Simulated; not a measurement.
According to r²SCAN+D4 (plane waves, PAW), MgI$_{2}$ in the CdI2 type structure (P-3m1) relaxes to a = 4.165 Å, c = 6.971 Å. Mg has 6 nearest neighbours from 2.93 Å (octahedral); I has 3 nearest neighbours from 2.93 Å (trigonal pyramidal). Its formation energy from the elements is -1.23 eV/atom, with no fitted shifts.

The Kohn–Sham gap is 4.17 eV (indirect). HSE06 on the same cell gives 4.51 eV. Gap from r²SCAN+D4 with spin–orbit coupling: 3.83 eV. The electron mass is 0.27, 0.66, 1.1 mₑ (principal values). The hole mass is 0.26, 6.9, 6.9 mₑ (principal values).

Perturbation theory gives ε∞ = 4.05 (xx = yy), 3.57 (zz). Letting the ions move raises it to ε0 = 8.49 (xx = yy), 4.32 (zz). Born charges are Mg +2.18, I -1.09 e. The phonon dispersion is stable (no imaginary branch). Without the LO–TO term the highest mode at Γ lies at 263 cm^-1. Bader charges are Mg +1.68, I -0.84 e.

Measured, for comparison: ΔH_f (eV/atom) -1.27 [room temperature; 298 K; as given in Amanda Wang, Ryan Kingsbury, Matthew McDermott et al., Scientific Reports (2021), doi:10.1038/s41598-021-94550-5] against -1.23. The calculation is for a static lattice.

Symmetry was held in the r²SCAN+D4 relaxation. The references are the lowest solids computed at this level, not always the standard phases. Spin–orbit coupling is left out wherever it is not named.

Potentials: the later of the program's two PAW sets.
